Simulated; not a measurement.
## How well does each level of theory give the equilibrium lattice constant a of wurtzite InN?

Reference value: 3.537 Å (measured, room temperature, no zero-point or thermal correction, our sources range from 3.533 to 3.545; as tabulated in Lucero et al. (2012), arXiv:1111.4515).

### Question
Put these levels in order of the equilibrium lattice constant a that they give for wurtzite InN, smallest first: LDA, PBE, PBE-D4.

### Answer
LDA (3.503 Å), PBE-D4 (3.550 Å), PBE (3.580 Å)

Differences against the reference: LDA -0.96 %, PBE +1.22 %, PBE-D4 +0.37 %.

The reference isn't brought to a static lattice, while the calculations are for one, so the differences are not the levels' errors alone.  unnamed's density-functional and Hartree–Fock values are scalar-relativistic unless marked +SOC, with PAW data made under PBE.

Differences are worked out from the printed values.
